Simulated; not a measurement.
# AlLiH2 (singlet): correlated methods under varied settings at distance Al1–H3 = 3.580 Å

What do other methods and options give for AlLiH2 (singlet) at this geometry, and how long do they take?

The runs use an electronic-structure code, Gaussian basis; the settings change from run to run.

52 further runs of the same task are left out: 33 for a known fault of the program, 12 that didn't finish, 7 set aside as unsound or not needed. Runs told in other sessions of the task aren't counted.

### 1 The system

The geometry derives from a PBE0/def2-TZVP stationary point (not a proven minimum). One bond is set to the value named and the two fragments are kept rigid.

4 atoms, charge 0, spin multiplicity 1.

Atoms are counted from 1 here; the program's logs count them from 0.

Bond lengths: Al1–H4 1.618 Å.

Geometry (Å):

```
Al    0.00000   -0.04448    0.42383
Li    0.00000   -0.04448   -2.21499
H     0.00000    2.84949    2.53128
H     0.00000   -1.35235    1.37624
```

### 2 MP2 on UHF/def2-mTZVP

in.yaml

```yaml
crystal:
  periodic: [false, false, false]
  atoms:
    - {symbol: Al, position_ang: [0.000000, -0.044485, 0.423834]}
    - {symbol: Li, position_ang: [0.000000, -0.044485, -2.214988]}
    - {symbol: H, position_ang: [0.000000, 2.849488, 2.531278]}
    - {symbol: H, position_ang: [0.000000, -1.352347, 1.376243]}
basis:
  gaussian: {orbitals: def2-mTZVP}
magnetization: {spin_polarized: true, initial_magnetization: 0}
correlation: {method: mp2, electrons: all}
```

The run is started by

```
$ dft run in.yaml --threads 1 --pin off --events-out ev --progress --plain --max-ram 2393MiB
```

What it wrote:

```text
Functional definition: HF
  name "HF"
  cite "Fock, Z. Phys. 61, 126 (1930) doi:10.1007/BF01340294"
  parent pbe
  exchange = exact_x
  correlation = 0
367 factors; integrals over basis functions are off by at most 6.0e-4 eV
mean field evaluation 1: about -6810.7725 eV, gradient 8.6e0 eV
mean field evaluation 2: about -6810.7952 eV, gradient 8.6e0 eV
mean field evaluation 4: about -6812.4021 eV, gradient 9.2e-1 eV
mean field evaluation 8: about -6812.4314 eV, gradient 2.6e-1 eV
mean field evaluation 16: about -6812.6822 eV, gradient 1.7e0 eV
mean field evaluation 32: about -6813.7179 eV, gradient 7.9e-1 eV
mean field evaluation 64: about -6813.7434 eV, gradient 2.9e-6 eV
mean field evaluation 96: about -6813.7402 eV, gradient 3.1e-1 eV
mean field evaluation 128: about -6813.0956 eV, gradient 1.4e-1 eV
mean field evaluation 160: about -6812.4345 eV, gradient 1.5e-3 eV
mean field -6813.74343138 eV, -250.4004525820 hartree, gradient 1.6e-6 eV, S^2 0.966727; 16 other end points of the search recorded, 0 dependent functions left out
reference -6813.74343138 eV, -250.4004525820 hartree; 9, 9 occupied and 27, 27 virtual orbitals, 367 factors
second order -3.48712953 eV of doubles, -0.00000000 eV of singles
Total energy: -6817.23056090 eV, -250.5286022284 hartree
```

It took 1.1 s on 1 thread of Arm Neoverse N1, shared host.

From the report: ⟨S²⟩ of the determinant 0.967 (pure singlet: 0.00). The determinant of MP2 (⟨S²⟩ 0.97) is far from a pure spin state, so its energy mixes those of several spin states; that is harmless only where they are near-degenerate.

### 3 BCCD(T) on UHF/def2-mTZVP

in.yaml: that of step 2 with these lines changed.

```diff
@@ -10,2 +10,5 @@
 magnetization: {spin_polarized: true, initial_magnetization: 0}
-correlation: {method: mp2, electrons: all}
+correlation: {method: bccd_t, electrons: valence}
+accuracy: high
+scf: {omitted_lower_state_checks: [cluster_reference]}
+output: {forces: true}
```

The command is unchanged.

What it wrote, shortened:

```text
Functional definition: HF
  name "HF"
  cite "Fock, Z. Phys. 61, 126 (1930) doi:10.1007/BF01340294"
  parent pbe
[...]
653 factors; integrals over basis functions are off by at most 3.7e-9 eV
[...]
mean field -6813.74344391 eV, -250.4004530423 hartree, gradient 3.0e-8 eV, S^2 0.966728; 16 other end points of the search recorded, 0 dependent functions left out
5 core orbitals not correlated: weight in the atoms' cores, before any rotation towards them, 1.000 or more for the frozen orbitals, at most 0.000 for the correlated occupied ones
reference -6813.74344391 eV, -250.4004530423 hartree; 4, 4 occupied and 27, 27 virtual orbitals, 653 factors
second order -1.50373990 eV of doubles, -0.00000000 eV of singles
cycle   1  -1.85099797 eV  change   -3.5e-1 eV  update   6.3e-2
[...]
cycle  59  -2.10117028 eV  change   6.6e-10 eV  update  6.2e-10
perturbative correction -0.07277410 eV, -0.0026743990 hartree
[...]
Total energy: -6815.91738829 eV, -250.4803440250 hartree
Atom 0 at     0.000000    -0.044485     0.423834 Å, force    -0.000000     0.459010     0.116987 eV/Å
Atom 1 at     0.000000    -0.044485    -2.214988 Å, force     0.000000     0.070666    -0.005183 eV/Å
Atom 2 at     0.000000     2.849488     2.531278 Å, force    -0.000000    -0.437467    -0.319493 eV/Å
Atom 3 at     0.000000    -1.352347     1.376243 Å, force     0.000000    -0.092209     0.207689 eV/Å
Dipole moment:     0.000000    -0.177071    -1.480210 e Å
Checks for a lower state left out: cluster_reference
```

Run time: 11 s. Hardware: 1 thread of Arm Neoverse N1, shared host.

From the report: ⟨S²⟩ of the determinant 0.967 (pure singlet: 0.00); correlation -2.1739 eV; largest double amplitude 0.20. The determinant of BCCD(T) (⟨S²⟩ 0.97) is far from a pure spin state, so its energy mixes those of several spin states; that is harmless only where they are near-degenerate.

### 4 CCSDT(Q)/B on RHF/def2-SVP

in.yaml

```yaml
crystal:
  periodic: [false, false, false]
  atoms:
    - {symbol: Al, position_ang: [0.000000, -0.044485, 0.423834]}
    - {symbol: Li, position_ang: [0.000000, -0.044485, -2.214988]}
    - {symbol: H, position_ang: [0.000000, 2.849488, 2.531278]}
    - {symbol: H, position_ang: [0.000000, -1.352347, 1.376243]}
basis:
  gaussian: {orbitals: def2-SVP}
magnetization: {spin_polarized: false}
hamiltonian: {pseudopotentials: {relativity: scalar}}
correlation: {method: ccsdt_q_b, electrons: valence, diis_vectors: 2}
```

The command is unchanged.

What it wrote, shortened:

```text
Functional definition: HF
  name "HF"
  cite "Fock, Z. Phys. 61, 126 (1930) doi:10.1007/BF01340294"
  parent pbe
[...]
642 factors; integrals over basis functions are off by at most 1.9e-7 eV
[...]
mean field -6820.75900930 eV, -250.6582703153 hartree, gradient 4.3e-6 eV, S^2 0.000000; 1 other end points of the search recorded, 0 dependent functions left out; unrestricted orbitals would lower it
[...]
unrestricted determinant -6822.19280722 eV, -250.7109614171 hartree, S^2 0.9768
5 core orbitals not correlated: weight in the atoms' cores, before any rotation towards them, 1.000 or more for the frozen orbitals, at most 0.000 for the correlated occupied ones
reference -6820.75900930 eV, -250.6582703153 hartree; 4, 4 occupied and 28, 28 virtual orbitals, 642 factors
second order -2.27867157 eV of doubles, -0.00000000 eV of singles
cycle   1  -2.79432023 eV  change   -5.2e-1 eV  update   1.6e-1
[...]
cycle  53  -3.74308250 eV  change    1.8e-8 eV  update   2.7e-7
perturbative correction -0.00872104 eV, -0.0003204922 hartree
Total energy: -6824.51081283 eV, -250.7961465521 hartree
Relativity: scalar
```

It took 6.5 s on 1 thread of Arm Neoverse N1, shared host.

From the report: correlation -3.7518 eV; T1 0.114; largest double amplitude 0.33.

### 5 CISDT/STO-3G

in.yaml

```yaml
crystal:
  periodic: [false, false, false]
  atoms:
    - {symbol: Al, position_ang: [0.000000, -0.044485, 0.423834]}
    - {symbol: Li, position_ang: [0.000000, -0.044485, -2.214988]}
    - {symbol: H, position_ang: [0.000000, 2.849488, 2.531278]}
    - {symbol: H, position_ang: [0.000000, -1.352347, 1.376243]}
basis:
  gaussian: {orbitals: STO-3G}
correlation: {active_space: {ras: {orbitals: [4, 0, 7], electrons: 8, max_holes: 3, max_particles: 3}, fixed_orbitals: true}}
```

Same command.

What it wrote:

```text
Functional definition: HF
  name "HF"
  cite "Fock, Z. Phys. 61, 126 (1930) doi:10.1007/BF01340294"
  parent pbe
  exchange = exact_x
  correlation = 0
175 factors; integrals over basis functions are off by at most 2.9e-4 eV
mean field evaluation 1: about -6721.9905 eV, gradient 1.4e1 eV
mean field evaluation 2: about -6721.9985 eV, gradient 1.4e1 eV
mean field evaluation 4: about -6723.2490 eV, gradient 7.4e0 eV
mean field evaluation 8: about -6724.5037 eV, gradient 7.9e0 eV
mean field evaluation 16: about -6726.1893 eV, gradient 2.9e-6 eV
mean field evaluation 32: about -6724.4719 eV, gradient 1.1e0 eV
mean field evaluation 64: about -6726.0697 eV, gradient 3.5e0 eV
mean field -6726.18933279 eV, -247.1828988053 hartree, gradient 7.4e-6 eV, S^2 0.000000; 6 other end points of the search recorded, 0 dependent functions left out
reference -6726.18933279 eV, -247.1828988053 hartree; 9, 9 occupied and 7, 7 virtual orbitals, 175 factors
state -6731.74089542 eV, -247.3869149689 hartree
Total energy: -6731.74089542 eV, -247.3869149689 hartree
```

Run time: 0.6 s. Hardware: 1 thread of Arm Neoverse N1, shared host.

From the report: 4,357 determinants.

### 6 CCSD on UHF/def2-mTZVP

in.yaml: that of step 5 with these lines changed.

```diff
@@ -8,3 +8,4 @@
 basis:
-  gaussian: {orbitals: STO-3G}
-correlation: {active_space: {ras: {orbitals: [4, 0, 7], electrons: 8, max_holes: 3, max_particles: 3}, fixed_orbitals: true}}
+  gaussian: {orbitals: def2-mTZVP}
+magnetization: {spin_polarized: true, initial_magnetization: 0}
+correlation: {method: ccsd, electrons: all, diis_vectors: 4}
```

Same command.

What it wrote, shortened:

```text
Functional definition: HF
  name "HF"
  cite "Fock, Z. Phys. 61, 126 (1930) doi:10.1007/BF01340294"
  parent pbe
[...]
367 factors; integrals over basis functions are off by at most 6.0e-4 eV
[...]
mean field -6813.74343138 eV, -250.4004525820 hartree, gradient 1.6e-6 eV, S^2 0.966727; 23 other end points of the search recorded, 0 dependent functions left out
determinant -6813.74343138 eV, -250.4004525820 hartree, with singles and doubles -6817.81279902 eV, -250.5499990843 hartree
determinant -6813.09747980 eV, -250.3767142992 hartree, with singles and doubles -6817.13640233 eV, -250.5251419647 hartree
determinant -6812.42032069 eV, -250.3518291610 hartree, with singles and doubles -6816.55600397 eV, -250.5038127183 hartree
determinant -6811.22144371 eV, -250.3077712445 hartree, with singles and doubles -6815.43465050 eV, -250.4626037384 hartree
determinant -6811.21621500 eV, -250.3075790933 hartree, with singles and doubles -6815.46320971 eV, -250.4636532699 hartree
determinant -6811.11005919 eV, -250.3036779392 hartree, with singles and doubles -6815.20953152 eV, -250.4543307683 hartree
determinant -6810.94987046 eV, -250.2977911117 hartree, with singles and doubles -6815.11444415 eV, -250.4508363720 hartree
determinant -6810.71258489 eV, -250.2890710281 hartree, with singles and doubles -6815.12585602 eV, -250.4512557507 hartree
determinant -6810.46511540 eV, -250.2799766917 hartree, with singles and doubles -6810.46511540 eV, -250.2799766917 hartree
determinant -6812.43450044 eV, -250.3523502572 hartree, with singles and doubles -6817.76643403 eV, -250.5482952026 hartree
reference -6813.74343138 eV, -250.4004525820 hartree; 9, 9 occupied and 27, 27 virtual orbitals, 367 factors
second order -3.48712953 eV of doubles, -0.00000000 eV of singles
cycle   1  -4.06943325 eV  change   -6.6e-5 eV  update   6.4e-3
[...]
cycle  28  -4.10628198 eV  change   -2.3e-6 eV  update   3.6e-6
Total energy: -6817.84971336 eV, -250.5513556614 hartree
```

Run time: 11 s. Hardware: 1 thread of Arm Neoverse N1, shared host.

From the report: ⟨S²⟩ of the determinant 0.967 (pure singlet: 0.00); correlation -4.1063 eV; T1 0.027; largest double amplitude 0.14. The determinant of CCSD (⟨S²⟩ 0.97) is far from a pure spin state, so its energy mixes those of several spin states; that is harmless only where they are near-degenerate.

### 7 MRCISD+Q(4,7)/6-31G

in.yaml: that of step 6 with these lines changed.

```diff
@@ -8,4 +8,4 @@
 basis:
-  gaussian: {orbitals: def2-mTZVP}
-magnetization: {spin_polarized: true, initial_magnetization: 0}
-correlation: {method: ccsd, electrons: all, diis_vectors: 4}
+  gaussian: {orbitals: 6-31G}
+hamiltonian: {pseudopotentials: {relativity: none}}
+correlation: {method: fic_mrcisd_q, electrons: outside_noble_gas, active_space: {window: {electrons: 4, orbitals: 7}, states: [{multiplicity: 1, weights: [1, 1]}, {multiplicity: 3, weights: [1]}]}}
```

The command is unchanged.

What it wrote, shortened:

```text
Functional definition: HF
  name "HF"
  cite "Fock, Z. Phys. 61, 126 (1930) doi:10.1007/BF01340294"
  parent pbe
[...]
530 factors; integrals over basis functions are off by at most 2.0e-7 eV
[...]
mean field -6811.38166122 eV, -250.3136591295 hartree, gradient 7.4e-7 eV, S^2 0.000000; 7 other end points of the search recorded, 0 dependent functions left out; unrestricted orbitals would lower it
reference -6811.38166122 eV, -250.3136591295 hartree; 9, 9 occupied and 17, 17 virtual orbitals, 530 factors
state -6813.55289079 eV, -250.3934503443 hartree
state -6812.83224927 eV, -250.3669672572 hartree
contracted CI cycle   1: correlation 0.00000000 eV, 0.0000000000 hartree, residual 5.24e0 eV
contracted CI cycle   2: correlation -0.77286866 eV, -0.0284023992 hartree, residual 1.17e0 eV
contracted CI cycle   3: correlation -0.82702830 eV, -0.0303927293 hartree, residual 4.55e-1 eV
[...]
contracted CI cycle   2: correlation -0.76846434 eV, -0.0282405436 hartree, residual 1.09e0 eV
contracted CI cycle   3: correlation -0.81921385 eV, -0.0301055538 hartree, residual 4.25e-1 eV
contracted CI cycle   4: correlation -0.82611119 eV, -0.0303590264 hartree, residual 1.45e-1 eV
contracted CI cycle   5: correlation -0.82703043 eV, -0.0303928077 hartree, residual 5.99e-2 eV
contracted CI cycle   6: correlation -0.82716675 eV, -0.0303978173 hartree, residual 2.50e-2 eV
contracted CI cycle   7: correlation -0.82718872 eV, -0.0303986246 hartree, residual 9.14e-3 eV
contracted CI cycle   8: correlation -0.82719170 eV, -0.0303987343 hartree, residual 3.32e-3 eV
contracted CI cycle   9: correlation -0.82719216 eV, -0.0303987512 hartree, residual 1.41e-3 eV
contracted CI cycle  10: correlation -0.82719223 eV, -0.0303987538 hartree, residual 5.58e-4 eV
state -6813.26678485 eV, -250.3829361453 hartree; corrected -6814.12457026 eV, -250.4144591775 hartree
Total energy: -6814.08164893 eV, -250.4128818479 hartree
```

Wall time 4.1 s (1 thread of Arm Neoverse N1, shared host).

From the report: 221 determinants; active occupations (of the averaged states) 1.93, 1.07, 0.60, 0.35, 0.02, 0.01, 0.01.

### 8 CASSCF(4,3)/6-31G

in.yaml

```yaml
crystal:
  periodic: [false, false, false]
  atoms:
    - {symbol: Al, position_ang: [0.000000, -0.044485, 0.423834]}
    - {symbol: Li, position_ang: [0.000000, -0.044485, -2.214988]}
    - {symbol: H, position_ang: [0.000000, 2.849488, 2.531278]}
    - {symbol: H, position_ang: [0.000000, -1.352347, 1.376243]}
basis:
  gaussian: {orbitals: 6-31G}
correlation: {active_space: {window: {electrons: 4, orbitals: 3}, states: [{multiplicity: 1, weights: [1, 1]}]}}
output: {forces: true}
```

Launched as before.

What it wrote, shortened:

```text
Functional definition: HF
  name "HF"
  cite "Fock, Z. Phys. 61, 126 (1930) doi:10.1007/BF01340294"
  parent pbe
[...]
530 factors; integrals over basis functions are off by at most 2.0e-7 eV
[...]
mean field -6811.38166122 eV, -250.3136591295 hartree, gradient 7.4e-7 eV, S^2 0.000000; 7 other end points of the search recorded, 0 dependent functions left out
reference -6811.38166122 eV, -250.3136591295 hartree; 9, 9 occupied and 17, 17 virtual orbitals, 530 factors
state -6811.36555231 eV, -250.3130671382 hartree
state -6810.77781317 eV, -250.2914681229 hartree
the orbitals are reached from a further start. From the first start the search ends at -6811.03164152 eV, -250.3007961429 hartree
[...]
Total energy: -6811.07168274 eV, -250.3022676305 hartree
Atom 0 at     0.000000    -0.044485     0.423834 Å, force     0.000000     0.191340    -0.171873 eV/Å
Atom 1 at     0.000000    -0.044485    -2.214988 Å, force    -0.000000     0.321497     0.087211 eV/Å
Atom 2 at     0.000000     2.849488     2.531278 Å, force    -0.000000    -0.688483    -0.481051 eV/Å
Atom 3 at     0.000000    -1.352347     1.376243 Å, force    -0.000000     0.175646     0.565714 eV/Å
Dipole moment:     0.000000    -0.819351    -2.131894 e Å
```

Run time: 1.3 s. Hardware: 1 thread of Arm Neoverse N1, shared host.

From the report: 9 determinants; active occupations (of the averaged states) 1.99, 1.50, 0.51.

### 9 MRCISD+Q(4,6)/def2-SVP

in.yaml: that of step 8 with these lines changed.

```diff
@@ -8,4 +8,5 @@
 basis:
-  gaussian: {orbitals: 6-31G}
-correlation: {active_space: {window: {electrons: 4, orbitals: 3}, states: [{multiplicity: 1, weights: [1, 1]}]}}
-output: {forces: true}
+  gaussian: {orbitals: def2-SVP}
+hamiltonian: {pseudopotentials: {relativity: none}}
+correlation: {method: fic_mrcisd_q, electrons: outside_noble_gas, active_space: {window: {electrons: 4, orbitals: 6}}}
+scf: {lower_state_search: off}
```

Same command.

What it wrote, shortened:

```text
Functional definition: HF
  name "HF"
  cite "Fock, Z. Phys. 61, 126 (1930) doi:10.1007/BF01340294"
  parent pbe
[...]
392 factors; integrals over basis functions are off by at most 7.8e-4 eV
[...]
mean field -6809.95089656 eV, -250.2610794982 hartree, gradient 2.9e-6 eV, S^2 0.000000; 0 other end points of the search recorded, 0 dependent functions left out
reference -6809.95089656 eV, -250.2610794982 hartree; 9, 9 occupied and 28, 28 virtual orbitals, 392 factors
state -6812.14211203 eV, -250.3416051814 hartree
contracted CI cycle   1: correlation 0.00000000 eV, 0.0000000000 hartree, residual 8.05e0 eV
contracted CI cycle   2: correlation -1.33415516 eV, -0.0490292978 hartree, residual 1.61e0 eV
contracted CI cycle   3: correlation -1.40709768 eV, -0.0517098859 hartree, residual 5.72e-1 eV
contracted CI cycle   4: correlation -1.41669567 eV, -0.0520626058 hartree, residual 2.20e-1 eV
contracted CI cycle   5: correlation -1.41823042 eV, -0.0521190065 hartree, residual 9.23e-2 eV
contracted CI cycle   6: correlation -1.41850232 eV, -0.0521289988 hartree, residual 4.06e-2 eV
contracted CI cycle   7: correlation -1.41855135 eV, -0.0521308006 hartree, residual 1.68e-2 eV
contracted CI cycle   8: correlation -1.41855892 eV, -0.0521310789 hartree, residual 6.13e-3 eV
contracted CI cycle   9: correlation -1.41856005 eV, -0.0521311202 hartree, residual 2.46e-3 eV
contracted CI cycle  10: correlation -1.41856023 eV, -0.0521311270 hartree, residual 1.03e-3 eV
state -6812.14211203 eV, -250.3416051814 hartree; corrected -6813.62646995 eV, -250.3961543287 hartree
Total energy: -6813.62646995 eV, -250.3961543287 hartree
Checks for a lower state left out: stability, starts, cluster_reference, orbital_swaps, neighbouring_geometries, increment
```

It took 1.4 s on 1 thread of Arm Neoverse N1, shared host.

From the report: 125 determinants; active occupations 1.93, 1.52, 0.48, 0.04, 0.02, 0.01.

### 10 CCSDT(Q)/B on UHF/6-31G

in.yaml

```yaml
crystal:
  periodic: [false, false, false]
  atoms:
    - {symbol: Al, position_ang: [0.000000, -0.044485, 0.423834]}
    - {symbol: Li, position_ang: [0.000000, -0.044485, -2.214988]}
    - {symbol: H, position_ang: [0.000000, 2.849488, 2.531278]}
    - {symbol: H, position_ang: [0.000000, -1.352347, 1.376243]}
basis:
  gaussian: {orbitals: 6-31G}
magnetization: {spin_polarized: true, initial_magnetization: 0}
correlation: {method: ccsdt_q_b, electrons: outside_noble_gas}
output: {forces: true}
```

The command is unchanged.

What it wrote, shortened:

```text
Functional definition: HF
  name "HF"
  cite "Fock, Z. Phys. 61, 126 (1930) doi:10.1007/BF01340294"
  parent pbe
[...]
530 factors; integrals over basis functions are off by at most 2.0e-7 eV
[...]
mean field -6812.94965569 eV, -250.3712818635 hartree, gradient 2.1e-6 eV, S^2 0.973158; 23 other end points of the search recorded, 0 dependent functions left out
determinant -6812.94965569 eV, -250.3712818635 hartree, with singles and doubles -6814.26088727 eV, -250.4194687354 hartree
determinant -6812.34289216 eV, -250.3489837149 hartree, with singles and doubles -6813.66233492 eV, -250.3974723420 hartree
determinant -6811.60263912 eV, -250.3217799176 hartree, with singles and doubles -6812.93866330 eV, -250.3708779007 hartree
determinant -6810.55628353 eV, -250.2833270589 hartree, with singles and doubles -6811.95447631 eV, -250.3347096956 hartree
[...]
6 core orbitals not correlated: weight in the atoms' cores, before any rotation towards them, 1.000 or more for the frozen orbitals, at most 0.000 for the correlated occupied ones
reference -6812.94965569 eV, -250.3712818635 hartree; 3, 3 occupied and 17, 17 virtual orbitals, 530 factors
second order -0.85622471 eV of doubles, -0.00000000 eV of singles
cycle   1  -1.11561428 eV  change   -2.6e-1 eV  update   6.4e-2
[...]
cycle  56  -1.47140649 eV  change    3.8e-7 eV  update   2.8e-7
perturbative correction -0.00889795 eV, -0.0003269936 hartree
[...]
Total energy: -6814.42996013 eV, -250.4256820482 hartree
Atom 0 at     0.000000    -0.044485     0.423834 Å, force    -0.000000     0.741650    -0.005063 eV/Å
Atom 1 at     0.000000    -0.044485    -2.214988 Å, force     0.000000     0.073086    -0.191428 eV/Å
Atom 2 at     0.000000     2.849488     2.531278 Å, force     0.000000    -0.374774    -0.272433 eV/Å
Atom 3 at     0.000000    -1.352347     1.376243 Å, force    -0.000000    -0.439962     0.468924 eV/Å
Dipole moment:     0.000000    -0.037908    -1.194137 e Å
```

Wall time 25 s (1 thread of Arm Neoverse N1, shared host).

From the report: ⟨S²⟩ of the determinant 0.973 (pure singlet: 0.00); correlation -1.4803 eV; T1 0.093; largest double amplitude 0.30. The determinant of CCSDT(Q)/B (⟨S²⟩ 0.97) is far from a pure spin state, so its energy mixes those of several spin states; high orders of coupled cluster remove much of that, low ones don't.

### 11 All runs side by side

Where basis and cores are those of an earlier FCI/6-31G run (-6814.4334 eV), and the records show the same count of frozen orbitals and kind of state, the miss against it is given; a blank cell means that this couldn't be shown.

```csv
level,correlated,functions,energy (eV),from FCI (meV),time
MP2 on UHF/def2-mTZVP,all,36,-6817.2306,,1.1 s
BCCD(T) on UHF/def2-mTZVP,valence,36,-6815.9174,,11 s
CCSDT(Q)/B on RHF/def2-SVP (relativity set),valence,37,-6824.5108,,6.5 s
CISDT/STO-3G,valence,16,-6731.7409,,0.6 s
CCSD on UHF/def2-mTZVP,all,36,-6817.8497,,11 s
"MRCISD+Q(4,7)/6-31G (mean of several states)",outside noble gas,26,-6814.0816,,4.1 s
"CASSCF(4,3)/6-31G (mean of several states)",,26,-6811.0717,,1.3 s
"MRCISD+Q(4,6)/def2-SVP",outside noble gas,37,-6813.6265,,1.4 s
CCSDT(Q)/B on UHF/6-31G,outside noble gas,26,-6814.4300,3.4,25 s
```

### 12 Results

```
quantity                          value
    runs                              9
quickest            CISDT/STO-3G, 0.6 s
 slowest  CCSDT(Q)/B on UHF/6-31G, 25 s
```

**Reading.** Total energies in different bases, with other cores or another treatment of relativity can't be set against each other. CCSDT(Q)/B on UHF/6-31G took 42 times as long as CISDT/STO-3G; the jobs differ in more than the method.
